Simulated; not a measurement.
System: rock-salt LiI. Method: Hartree–Fock (plane waves, PAW).

Settings: plane-wave cutoff 460 eV, 8×8×8 k mesh, Fermi–Dirac smearing 0.01 eV, scalar-relativistic PAW data made under PBE.

The direct gap at Γ against volume; x = 100 ln(V/30.984 Å³). One gap is withheld.

| V (Å³/atom) | x | gap (eV) |
|---|---|---|
| 29.673 | -4.32 | 11.124 |
| 30.162 | -2.69 | 11.042 |
| 30.984 | 0.00 | 10.911 |
| 31.709 | 2.31 | 10.802 |
| 32.483 | 4.72 | ? |

Question: Fit a straight line to the rows shown, give the volume deformation potential and predict the withheld gap.

Answer: Means of the 4 rows: x̄ = -1.175, ȳ = 10.9697 eV. Σ(x − x̄)(y − ȳ) = -1.2482 and Σ(x − x̄)² = 25.712, so the slope is -0.0485 eV per unit of x, and dE_g/d ln V = -4.9 eV. At x = 4.72: 10.9697 + (-0.0485) × (4.72 − (-1.175)) = 10.684 eV. The run gives 10.693 eV, 0.009 eV above the line, as the curve bends the same way over all rows.

Measured, for comparison: band gap 6.4 eV (temperature not stated, not corrected to a static lattice, our sources range from 6.10 to 6.40; as tabulated in Aguado et al. (1998), arXiv:cond-mat/9809176).

Spin–orbit coupling is not included; with these elements it can move the gap by several tenths of an eV or more.

Note: the equilibrium volume is over a tenth larger than the published one: Hartree–Fock lacks electron correlation, and with it the dispersion attraction between the large iodide ions.
